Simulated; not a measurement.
# SiP+ (triplet): one geometry, many settings

Aim: run SiP+ (triplet) at one geometry under a spread of methods and options, and see what each costs and gives.

Program: an electronic-structure code, Gaussian basis. Level of theory: the settings change from run to run. These are calculated values, not measurements.

15 further runs of the same task are left out: 9 that didn't finish, 6 set aside as unsound or not needed.

## (1) The geometry

The geometry is a PBE0/def2-TZVP stationary point (not a proven minimum) of the parent state, kept for this charge and spin.

2 atoms, charge 1, spin multiplicity 3.

Atoms are counted from 1 here; the program's logs count them from 0.

Bond lengths: Si1–P2 2.343 Å.

## (2) HF/6-31G*

in.yaml

```yaml
crystal:
  periodic: [false, false, false]
  atoms:
    - {symbol: Si, position_ang: [0.000000, 0.000000, 0.000000]}
    - {symbol: P, position_ang: [0.000000, 0.000000, 2.343000]}
basis:
  gaussian: {orbitals: "6-31G*"}
total_charge: 1
magnetization: {spin_polarized: false, initial_magnetization: 2}
hamiltonian: {xc: hf}
output: {orbitals: {seedname: orbitals}}
```

Run with:

```console
> dft run in.yaml --threads 1 --pin off --events-out ev --progress --plain --max-ram 2393MiB
```

The program printed:

```text
Functional definition: HF
  name "HF"
  cite "Fock, Z. Phys. 61, 126 (1930) doi:10.1007/BF01340294"
  parent pbe
  exchange = exact_x
  correlation = 0
330 factors; integrals over basis functions are off by at most 8.3e-4 eV
mean field evaluation 1: about -17120.1928 eV, gradient 1.6e1 eV
mean field evaluation 2: about -17120.2112 eV, gradient 1.6e1 eV
mean field evaluation 4: about -17121.9992 eV, gradient 1.3e0 eV
mean field evaluation 8: about -17122.0986 eV, gradient 8.4e-1 eV
mean field evaluation 16: about -17122.1415 eV, gradient 2.9e-5 eV
mean field evaluation 32: about -17112.0349 eV, gradient 2.3e1 eV
mean field evaluation 64: about -17120.6321 eV, gradient 6.3e0 eV
mean field evaluation 96: about -17119.9429 eV, gradient 1.2e0 eV
mean field evaluation 128: about -17122.1415 eV, gradient 4.7e-5 eV
mean field -17123.50239451 eV, -629.2771062716 hartree, gradient 1.2e-5 eV, S^2 2.000000; 2 other end points of the search recorded, 0 dependent functions left out
reference -17123.50239451 eV, -629.2771062716 hartree; 15, 13 occupied and 23, 25 virtual orbitals, 330 factors
Total energy: -17123.50239451 eV, -629.2771062716 hartree
```

Run time: 0.72 s. Hardware: 1 thread of Intel Xeon Platinum 8259CL at 2.50GHz, shared host.

## (3) NEVPT2(2,3)/6-31++G**

in.yaml

```yaml
crystal:
  periodic: [false, false, false]
  atoms:
    - {symbol: Si, position_ang: [0.000000, 0.000000, 0.000000]}
    - {symbol: P, position_ang: [0.000000, 0.000000, 2.343000]}
basis:
  gaussian: {orbitals: "6-31++G**", fitting: {mean_field: def2-universal-jkfit}}
total_charge: 1
magnetization: {spin_polarized: false, initial_magnetization: 2}
correlation: {method: sc_nevpt2, electrons: outside_noble_gas, active_space: {window: {electrons: 2, orbitals: 3}}}
accuracy: high
```

Same command.

The program printed:

```text
Functional definition: HF
  name "HF"
  cite "Fock, Z. Phys. 61, 126 (1930) doi:10.1007/BF01340294"
  parent pbe
  exchange = exact_x
  correlation = 0
256 factors; integrals over basis functions are off by at most 4.4e-2 eV
mean field evaluation 1: about -17120.2554 eV, gradient 1.6e1 eV
mean field evaluation 2: about -17117.9969 eV, gradient 2.5e1 eV
mean field evaluation 4: about -17122.0809 eV, gradient 9.9e-1 eV
mean field evaluation 8: about -17122.1617 eV, gradient 8.2e-3 eV
mean field evaluation 16: about -17123.5349 eV, gradient 3.7e-2 eV
mean field evaluation 32: about -17116.7541 eV, gradient 3.1e0 eV
mean field evaluation 64: about -17121.6810 eV, gradient 5.7e0 eV
mean field evaluation 96: about -17122.1617 eV, gradient 2.7e-8 eV
mean field -17123.53490944 eV, -629.2783011729 hartree, gradient 5.7e-9 eV, S^2 2.000000; 11 other end points of the search recorded, 0 dependent functions left out
reference -17123.53490944 eV, -629.2783011729 hartree; 15, 13 occupied and 31, 33 virtual orbitals, 256 factors
state -17123.53490944 eV, -629.2783011729 hartree
state -17123.53490944 eV, -629.2783011729 hartree; corrected -17127.03141124 eV, -629.4067952443 hartree
WARN: 1 active orbitals are nearly empty or full. The corrections depend on them more than the energy does, and are more stable in an active space without them
Total energy: -17127.03141124 eV, -629.4067952443 hartree
```

It took 6.5 s on 1 thread of Intel Xeon Platinum 8259CL at 2.50GHz, shared host.

From the report: 4 determinants; active occupations 1.00, 1.00, 0.00. 

## (4) BCCD/def2-SVPD

in.yaml

```yaml
crystal:
  periodic: [false, false, false]
  atoms:
    - {symbol: Si, position_ang: [0.000000, 0.000000, 0.000000]}
    - {symbol: P, position_ang: [0.000000, 0.000000, 2.343000]}
basis:
  gaussian: {orbitals: def2-SVPD, point_charges: [{charge: -0.50, position_ang: [4.439, -0.774, 0.199]}]}
total_charge: 1
magnetization: {spin_polarized: true, initial_magnetization: 2}
hamiltonian: {xc: {name: B3LYP}, pseudopotentials: {relativity: scalar}}
correlation: {method: bccd, electrons: valence}
accuracy: high
```

The command is unchanged.

The program printed:

```text
Functional definition: B3LYP
  name "B3LYP"
  cite "Stephens, Devlin, Chabalowski & Frisch, J. Phys. Chem. 98, 11623 (1994) doi:10.1021/j100096a001"
  cite "Becke, Phys. Rev. A 38, 3098 (1988) doi:10.1103/PhysRevA.38.3098"
  cite "Lee, Yang & Parr, Phys. Rev. B 37, 785 (1988) doi:10.1103/PhysRevB.37.785"
  cite "Vosko, Wilk & Nusair, Can. J. Phys. 58, 1200 (1980) doi:10.1139/p80-159"
  parameter a0 = 0.2
  parameter ax = 0.72
  parameter ac = 0.81
  exchange = (1 - a0 - ax)*slater_x + ax*b88_x + a0*exact_x
  correlation = (1 - ac)*vwn_rpa_c + ac*lyp_c
753 factors; integrals over basis functions are off by at most 3.6e-9 eV
mean field evaluation 1: about -17185.2057 eV, gradient 1.4e1 eV
mean field evaluation 2: about -17185.2412 eV, gradient 1.4e1 eV
mean field evaluation 4: about -17186.8803 eV, gradient 3.1e0 eV
mean field evaluation 8: about -17186.9824 eV, gradient 1.1e-1 eV
mean field evaluation 16: about -17186.9841 eV, gradient 2.9e-3 eV
mean field evaluation 32: about -17186.9841 eV, gradient 8.3e-8 eV
mean field -17186.98412728 eV, -631.6100169213 hartree, gradient 8.3e-8 eV, S^2 2.005040; 4 other end points of the search recorded, 0 dependent functions left out
10 core orbitals not correlated: weight in the atoms' cores, before any rotation towards them, 1.000 or more for the frozen orbitals, at most 0.000 for the correlated occupied ones
reference -17155.26663485 eV, -630.4444205735 hartree; 5, 3 occupied and 33, 35 virtual orbitals, 753 factors
second order -3.99563838 eV of doubles, -0.22238638 eV of singles
cycle   1  -4.66538475 eV  change   -4.5e-1 eV  update   8.2e-2
cycle   2  -4.85212211 eV  change   -1.9e-1 eV  update   3.1e-2
cycle   3  -4.93594576 eV  change   -8.4e-2 eV  update   1.5e-2
cycle   4  -4.93864378 eV  change   -2.7e-3 eV  update   4.2e-3
cycle   5  -4.93950161 eV  change   -8.6e-4 eV  update   1.7e-3
cycle   6  -4.93953630 eV  change   -3.5e-5 eV  update   8.4e-4
cycle   7  -4.93961631 eV  change   -8.0e-5 eV  update   3.7e-4
cycle   8  -4.93970216 eV  change   -8.6e-5 eV  update   1.4e-4
cycle   9  -4.93969414 eV  change    8.0e-6 eV  update   7.4e-5
cycle  10  -4.93969278 eV  change    1.4e-6 eV  update   4.7e-5
cycle  11  -4.93970412 eV  change   -1.1e-5 eV  update   3.6e-5
cycle  12  -4.93970342 eV  change    7.0e-7 eV  update   2.7e-5
cycle  13  -4.93969970 eV  change    3.7e-6 eV  update   1.8e-5
cycle  14  -4.93968889 eV  change    1.1e-5 eV  update   1.2e-5
cycle  15  -4.93969086 eV  change   -2.0e-6 eV  update   7.0e-6
cycle  16  -4.93969247 eV  change   -1.6e-6 eV  update   4.6e-6
cycle  17  -4.93969434 eV  change   -1.9e-6 eV  update   2.8e-6
cycle  18  -4.93969395 eV  change    4.0e-7 eV  update   1.5e-6
cycle  19  -4.93969365 eV  change    2.9e-7 eV  update   5.9e-7
cycle  20  -4.93969339 eV  change    2.6e-7 eV  update   2.7e-7
cycle  21  -4.93969330 eV  change    8.8e-8 eV  update   1.4e-7
cycle  22  -4.93969338 eV  change   -7.7e-8 eV  update   8.4e-8
cycle  23  -4.93969337 eV  change    6.0e-9 eV  update   5.7e-8
cycle  24  -4.93969334 eV  change    3.0e-8 eV  update   4.6e-8
cycle  25  -4.93969335 eV  change   -1.1e-8 eV  update   2.9e-8
cycle  26  -4.93969326 eV  change    9.8e-8 eV  update   1.0e-7
cycle  27  -4.93969324 eV  change    1.3e-8 eV  update   3.5e-8
cycle  28  -4.93969324 eV  change  -1.9e-10 eV  update   1.7e-8
cycle  29  -4.93969325 eV  change   -4.0e-9 eV  update   8.7e-9
cycle  30  -4.93969325 eV  change    1.6e-9 eV  update   4.6e-9
cycle  31  -4.93969324 eV  change    1.7e-9 eV  update   2.5e-9
cycle  32  -4.93969324 eV  change   3.7e-10 eV  update   1.3e-9
cycle  33  -4.93969324 eV  change  -9.4e-11 eV  update  8.0e-10
Total energy: -17160.20632810 eV, -630.6259509519 hartree
Relativity: scalar
```

Wall time 10 s (1 thread of Intel Xeon Platinum 8259CL at 2.50GHz, shared host).

From the report: ⟨S²⟩ of the determinant 2.005 (pure triplet: 2.00); correlation -4.9397 eV; largest double amplitude 0.06.

## (5) NEVPT2(4,4)/def2-SVP

in.yaml

```yaml
crystal:
  periodic: [false, false, false]
  atoms:
    - {symbol: Si, position_ang: [0.000000, 0.000000, 0.000000]}
    - {symbol: P, position_ang: [0.000000, 0.000000, 2.343000]}
basis:
  gaussian: {orbitals: def2-SVP}
total_charge: 1
magnetization: {spin_polarized: false, initial_magnetization: 2}
correlation: {method: sc_nevpt2, electrons: outside_noble_gas, active_space: {window: {electrons: 4, orbitals: 4}}}
scf: {lower_state_search: light}
output: {forces: true}
```

The command is unchanged.

The program printed:

```text
Functional definition: HF
  name "HF"
  cite "Fock, Z. Phys. 61, 126 (1930) doi:10.1007/BF01340294"
  parent pbe
  exchange = exact_x
  correlation = 0
324 factors; integrals over basis functions are off by at most 1.3e-3 eV
mean field evaluation 1: about -17115.8023 eV, gradient 1.5e1 eV
mean field evaluation 2: about -17115.8033 eV, gradient 1.5e1 eV
mean field evaluation 4: about -17117.4854 eV, gradient 1.3e0 eV
mean field evaluation 8: about -17117.6129 eV, gradient 1.7e-1 eV
mean field evaluation 16: about -17118.2735 eV, gradient 1.6e0 eV
mean field evaluation 32: about -17111.8302 eV, gradient 2.7e-6 eV
mean field evaluation 64: about -17117.5637 eV, gradient 2.1e0 eV
mean field evaluation 96: about -17117.6066 eV, gradient 3.5e-1 eV
mean field -17118.96999072 eV, -629.1105435044 hartree, gradient 1.8e-6 eV, S^2 2.000000; 11 other end points of the search recorded, 0 dependent functions left out
reference -17118.96999072 eV, -629.1105435044 hartree; 15, 13 occupied and 21, 23 virtual orbitals, 324 factors
state -17119.44411018 eV, -629.1279670731 hartree
state -17119.44411018 eV, -629.1279670731 hartree; corrected -17122.55314594 eV, -629.2422220300 hartree
state -17119.31911206 eV, -629.1233734769 hartree
state -17119.31911206 eV, -629.1233734769 hartree; corrected -17122.62174756 eV, -629.2447430930 hartree
state -17119.31911206 eV, -629.1233734769 hartree; corrected -17122.62174756 eV, -629.2447430930 hartree
the calculation of the forces begins
WARN: the results are in doubt because another end's mean lies 0.125 eV lower, and its corrected mean 0.069 eV higher
Total energy: -17122.62174756 eV, -629.2447430930 hartree
Atom 0 at     0.000000     0.000000     0.000000 Å, force     0.000000    -0.000000     0.980817 eV/Å
Atom 1 at     0.000000     0.000000     2.343000 Å, force    -0.000000    -0.000000    -0.980817 eV/Å
Dipole moment:    -0.000000     0.000000    -0.522918 e Å
In doubt: another end's mean lies 0.125 eV lower, and its corrected mean 0.069 eV higher
```

It took 4.5 s on 1 thread of Intel Xeon Platinum 8259CL at 2.50GHz, shared host.

From the report: 10 determinants; active occupations 1.97, 1.00, 1.00, 0.03. The program marks this result as in doubt; its last lines say why.

## (6) MRCISD+Q(8,6)/cc-pVDZ

in.yaml

```yaml
crystal:
  periodic: [false, false, false]
  atoms:
    - {symbol: Si, position_ang: [0.000000, 0.000000, 0.000000]}
    - {symbol: P, position_ang: [0.000000, 0.000000, 2.343000]}
basis:
  gaussian: {orbitals: cc-pVDZ}
total_charge: 1
magnetization: {spin_polarized: false, initial_magnetization: 2}
correlation: {method: fic_mrcisd_q, electrons: valence, active_space: {window: {electrons: 8, orbitals: 6}, states: [{multiplicity: 3, weights: [1, 0.5, 1, 1]}], root: 0}}
```

The command is unchanged.

The program printed:

```text
Functional definition: HF
  name "HF"
  cite "Fock, Z. Phys. 61, 126 (1930) doi:10.1007/BF01340294"
  parent pbe
  exchange = exact_x
  correlation = 0
658 factors; integrals over basis functions are off by at most 9.4e-8 eV
mean field evaluation 1: about -17121.3939 eV, gradient 1.5e1 eV
mean field evaluation 2: about -17121.5219 eV, gradient 1.5e1 eV
mean field evaluation 4: about -17123.2066 eV, gradient 1.3e0 eV
mean field evaluation 8: about -17123.2987 eV, gradient 7.4e-1 eV
mean field evaluation 16: about -17123.3306 eV, gradient 2.5e-6 eV
mean field evaluation 32: about -17124.6644 eV, gradient 3.4e-2 eV
mean field evaluation 64: about -17117.4502 eV, gradient 2.8e-6 eV
mean field evaluation 96: about -17124.6592 eV, gradient 5.2e-1 eV
mean field evaluation 128: about -17124.6539 eV, gradient 4.9e-1 eV
mean field evaluation 160: about -17123.3162 eV, gradient 4.8e-1 eV
mean field -17124.66445889 eV, -629.3198113496 hartree, gradient 1.8e-6 eV, S^2 2.000000; 13 other end points of the search recorded, 0 dependent functions left out
reference -17124.66445889 eV, -629.3198113496 hartree; 15, 13 occupied and 21, 23 virtual orbitals, 658 factors
state -17125.01176807 eV, -629.3325747266 hartree
state -17124.32040437 eV, -629.3071675792 hartree
state -17123.70508695 eV, -629.2845550813 hartree
state -17122.18222317 eV, -629.2285908696 hartree
contracted CI cycle   1: correlation 0.00000000 eV, 0.0000000000 hartree, residual 1.28e1 eV
contracted CI cycle   2: correlation -3.77023780 eV, -0.1385536836 hartree, residual 2.76e0 eV
contracted CI cycle   3: correlation -3.98150875 eV, -0.1463177478 hartree, residual 7.94e-1 eV
contracted CI cycle   4: correlation -4.00199981 eV, -0.1470707803 hartree, residual 2.84e-1 eV
contracted CI cycle   5: correlation -4.00451532 eV, -0.1471632235 hartree, residual 8.85e-2 eV
contracted CI cycle   6: correlation -4.00477068 eV, -0.1471726079 hartree, residual 3.17e-2 eV
contracted CI cycle   7: correlation -4.00480532 eV, -0.1471738810 hartree, residual 1.26e-2 eV
contracted CI cycle   8: correlation -4.00481053 eV, -0.1471740723 hartree, residual 4.47e-3 eV
contracted CI cycle   9: correlation -4.00481112 eV, -0.1471740942 hartree, residual 1.30e-3 eV
contracted CI cycle  10: correlation -4.00481117 eV, -0.1471740959 hartree, residual 3.48e-4 eV
state -17125.01176807 eV, -629.3325747266 hartree; corrected -17129.47658355 eV, -629.4966536691 hartree
contracted CI cycle   1: correlation 0.00000000 eV, 0.0000000000 hartree, residual 1.28e1 eV
contracted CI cycle   2: correlation -3.89193040 eV, -0.1430258043 hartree, residual 2.82e0 eV
contracted CI cycle   3: correlation -4.09773512 eV, -0.1505889881 hartree, residual 7.15e-1 eV
contracted CI cycle   4: correlation -4.11254099 eV, -0.1511330937 hartree, residual 2.36e-1 eV
contracted CI cycle   5: correlation -4.11418840 eV, -0.1511936351 hartree, residual 7.59e-2 eV
contracted CI cycle   6: correlation -4.11435826 eV, -0.1511998774 hartree, residual 2.51e-2 eV
contracted CI cycle   7: correlation -4.11437720 eV, -0.1512005734 hartree, residual 8.71e-3 eV
contracted CI cycle   8: correlation -4.11437960 eV, -0.1512006615 hartree, residual 3.22e-3 eV
contracted CI cycle   9: correlation -4.11437994 eV, -0.1512006740 hartree, residual 1.17e-3 eV
contracted CI cycle  10: correlation -4.11437999 eV, -0.1512006757 hartree, residual 3.90e-4 eV
contracted CI cycle  11: correlation -4.11437999 eV, -0.1512006758 hartree, residual 1.28e-4 eV
state -17124.32040437 eV, -629.3071675792 hartree; corrected -17128.93898090 eV, -629.4768971361 hartree
contracted CI cycle   1: correlation 0.00000000 eV, 0.0000000000 hartree, residual 1.29e1 eV
contracted CI cycle   2: correlation -4.02661153 eV, -0.1479752445 hartree, residual 3.16e0 eV
contracted CI cycle   3: correlation -4.32404281 eV, -0.1589056423 hartree, residual 1.01e0 eV
contracted CI cycle   4: correlation -4.36210487 eV, -0.1603043973 hartree, residual 4.42e-1 eV
contracted CI cycle   5: correlation -4.36949724 eV, -0.1605760619 hartree, residual 1.88e-1 eV
contracted CI cycle   6: correlation -4.37063530 eV, -0.1606178849 hartree, residual 6.38e-2 eV
contracted CI cycle   7: correlation -4.37075784 eV, -0.1606223881 hartree, residual 1.97e-2 eV
contracted CI cycle   8: correlation -4.37076905 eV, -0.1606227998 hartree, residual 5.75e-3 eV
contracted CI cycle   9: correlation -4.37077001 eV, -0.1606228354 hartree, residual 1.74e-3 eV
contracted CI cycle  10: correlation -4.37077010 eV, -0.1606228387 hartree, residual 5.26e-4 eV
contracted CI cycle  11: correlation -4.37077011 eV, -0.1606228390 hartree, residual 1.64e-4 eV
state -17123.70508695 eV, -629.2845550813 hartree; corrected -17128.87298862 eV, -629.4744719646 hartree
contracted CI cycle   1: correlation 0.00000000 eV, 0.0000000000 hartree, residual 1.27e1 eV
contracted CI cycle   2: correlation -3.82300995 eV, -0.1404930243 hartree, residual 2.74e0 eV
contracted CI cycle   3: correlation -4.01998318 eV, -0.1477316569 hartree, residual 7.07e-1 eV
contracted CI cycle   4: correlation -4.03526598 eV, -0.1482932896 hartree, residual 2.36e-1 eV
contracted CI cycle   5: correlation -4.03717537 eV, -0.1483634585 hartree, residual 8.57e-2 eV
contracted CI cycle   6: correlation -4.03746720 eV, -0.1483741829 hartree, residual 3.73e-2 eV
contracted CI cycle   7: correlation -4.03752279 eV, -0.1483762257 hartree, residual 1.51e-2 eV
contracted CI cycle   8: correlation -4.03753063 eV, -0.1483765138 hartree, residual 4.98e-3 eV
contracted CI cycle   9: correlation -4.03753143 eV, -0.1483765433 hartree, residual 1.54e-3 eV
contracted CI cycle  10: correlation -4.03753150 eV, -0.1483765461 hartree, residual 5.06e-4 eV
contracted CI cycle  11: correlation -4.03753151 eV, -0.1483765464 hartree, residual 1.70e-4 eV
state -17122.18222317 eV, -629.2285908696 hartree; corrected -17126.70953572 eV, -629.3949665371 hartree
Total energy: -17129.47658355 eV, -629.4966536691 hartree
```

Wall time 6 s (1 thread of Intel Xeon Platinum 8259CL at 2.50GHz, shared host).

From the report: 52 determinants; active occupations (of the averaged states) 2.00, 1.94, 1.32, 1.28, 1.11, 0.35.

## (7) CISD/STO-3G

in.yaml

```yaml
crystal:
  periodic: [false, false, false]
  atoms:
    - {symbol: Si, position_ang: [0.000000, 0.000000, 0.000000]}
    - {symbol: P, position_ang: [0.000000, 0.000000, 2.343000]}
basis:
  gaussian: {orbitals: STO-3G}
total_charge: 1
magnetization: {spin_polarized: false, initial_magnetization: 2}
hamiltonian: {pseudopotentials: {relativity: none}}
correlation: {active_space: {ras: {orbitals: [3, 2, 3], electrons: 8, max_holes: 2, max_particles: 2}, fixed_orbitals: true}}
```

Same command.

The program printed:

```text
Functional definition: HF
  name "HF"
  cite "Fock, Z. Phys. 61, 126 (1930) doi:10.1007/BF01340294"
  parent pbe
  exchange = exact_x
  correlation = 0
186 factors; integrals over basis functions are off by at most 6.9e-6 eV
mean field evaluation 1: about -16930.8641 eV, gradient 1.4e1 eV
mean field evaluation 2: about -16930.8702 eV, gradient 1.4e1 eV
mean field evaluation 4: about -16932.0161 eV, gradient 3.8e0 eV
mean field evaluation 8: about -16932.3706 eV, gradient 2.7e-2 eV
mean field evaluation 16: about -16930.2587 eV, gradient 6.8e-2 eV
mean field evaluation 32: about -16932.3700 eV, gradient 9.2e-2 eV
mean field evaluation 64: about -16929.4623 eV, gradient 8.6e0 eV
mean field -16932.37010508 eV, -622.2531241892 hartree, gradient 2.3e-6 eV, S^2 2.000000; 9 other end points of the search recorded, 0 dependent functions left out
reference -16932.37010508 eV, -622.2531241892 hartree; 15, 13 occupied and 3, 5 virtual orbitals, 186 factors
state -16934.21708946 eV, -622.3209996131 hartree
Total energy: -16934.21708946 eV, -622.3209996131 hartree
```

Run time: 0.48 s. Hardware: 1 thread of Intel Xeon Platinum 8259CL at 2.50GHz, shared host.

From the report: 230 determinants.

[end of part 1 of 2]
